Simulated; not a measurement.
System: rock-salt SrSe. Method: LC-ωPBE (PAW).

Settings: plane-wave cutoff 460 eV, 8×8×8 k mesh, Fermi–Dirac smearing 0.01 eV, scalar-relativistic PAW data made under PBE.

A third-order Birch–Murnaghan fit to the energies gives V0 = 30.445 Å³/atom, B0 = 46.8 GPa, B′ = 4.3.

```csv
V (Å³/atom),P (GPa)
28.937,___
29.882,0.909
30.460,-0.024
31.222,___
31.983,___
```

Q: Estimate the withheld pressures from this fit; the answers are the runs' own values.

A: 
- 28.937, P (GPa): 2.650
- 31.222, P (GPa): -1.117
- 31.983, P (GPa): -2.076

The formula P = (3/2) B0 (x^(7/3) − x^(5/3)) [1 + (3/4)(B′ − 4)(x^(2/3) − 1)] with x = V0/V meets the computed pressures within 0.01 GPa when these rounded values are put in.

Measured, for comparison: equilibrium volume per atom 30.28 Å³/atom (room temperature, no zero-point or thermal correction; as tabulated in Lucero et al. (2012), arXiv:1111.4515). Computed (rounded) less measured: equilibrium volume per atom +0.5 %.

Static lattice: no zero-point or thermal effects.
